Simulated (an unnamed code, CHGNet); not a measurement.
## 1T (CdI2-type) HfSe₂, lattice constant a

Reference value: 3.748 Å (measured, temperature not stated, no zero-point or thermal correction; as tabulated in Björkman (2014), arXiv:1406.2436).

```csv
level (code),value (Å)
CHGNet-r²SCAN,3.796
LDA (unnamed code),3.666
BLYP (unnamed code),…
PBE (unnamed code),…
PBE-D3(BJ) (unnamed code),3.717
PBE-D4 (unnamed code),3.729
r²SCAN-D4 (unnamed code),…
HSE06 (unnamed code),3.770
PBE0 (unnamed code),3.770
```

Q: What belongs in the gaps?

A: 
- BLYP (unnamed code), value (Å): 3.864
- PBE (unnamed code), value (Å): 3.773
- r²SCAN-D4 (unnamed code), value (Å): 3.760

Differences against the reference: CHGNet-r²SCAN +1.28 %, LDA -2.19 %, BLYP +3.09 %, PBE +0.67 %, PBE-D3(BJ) -0.83 %, PBE-D4 -0.51 %, r²SCAN-D4 +0.32 %, HSE06 +0.59 %, PBE0 +0.59 %.

The reference's temperature isn't stated, so close values are not ranked against it. Off by more than 1.25 %, or 1.75 % on the side where a correction would as a rule narrow the miss (bounds picked here): BLYP (+3.09 %), LDA (-2.19 %), CHGNet-r²SCAN (+1.28 %).

The measured value isn't corrected to a static lattice, so vibrations enter the comparison.  Density-functional levels without +SOC have no spin–orbit coupling. LDA: LDA has no dispersion term either, though it tends to give short spacings of layers, chains or molecules. BLYP, PBE, HSE06, PBE0: the cell comes from a level without a dispersion term, which matters for the spacing of layers, chains or molecules. These four leave the layers too far apart, with c at 10.60 Å (BLYP), 7.02 Å (PBE), 6.84 Å (HSE06) and 6.83 Å (PBE0), against 6.09 to 6.30 Å at the levels with a dispersion term. BLYP's layers are all but unbound, so its a is nearly that of a separate layer. Cutoffs and k meshes differ between the levels. The unnamed code's density-functional and Hartree–Fock values are scalar-relativistic unless marked +SOC, with PAW data made under PBE.

Machine-learned potentials (CHGNet-r²SCAN) are trained on DFT data: a solid inside that data is no test of them.

Differences are worked out from the printed values.
